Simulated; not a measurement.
According to r²SCAN in a plane-wave PAW code, Mo in the bcc (W type) structure (Im-3m) relaxes to a = 3.151 Å.

Electronic character: metallic (no gap). Gap from r²SCAN with spin–orbit coupling: none (metallic).

The bulk modulus is 272 GPa. The relaxed-ion elastic constants in GPa are C11 = 494, C12 = 162, C44 = 106. The elastic constants imply a Debye temperature near 469 K.

Measured, for comparison: a (Å) 3.141 [static lattice; 0 K; as given in Daniel Mejia-Rodriguez, S. B. Trickey, Physical review. B. (2018), arXiv:1807.09216] against 3.151; B₀ (GPa) 265 [static lattice; 0 K; as given in Vázquez-Parga, Fernández-Martínez, Viñes, J. Chem. Theory Comput. (2023), doi:10.1021/acs.jctc.3c00612] against 272; C11 (GPa) 478 [0 K or low temperature; 0 K; as given in X. Gong, A. Dal Corso, The Journal of Chemical Physics (2024), arXiv:2406.16634] against 494. The calculation is for a static lattice.

The cell was relaxed with r²SCAN under the symmetry of its start. No spin polarisation was allowed. As this level gives no gap, shear constants depend on the k-mesh and smearing (Fermi–Dirac, 0.1 eV here). Scalar-relativistic: spin–orbit coupling is off unless named, which matters more the heavier the elements.

Potentials: the earlier of the program's two PAW sets. The files were generated under PBE; for other functionals the program regenerates the frozen cores, and for LDA and PBEsol the local potential too.
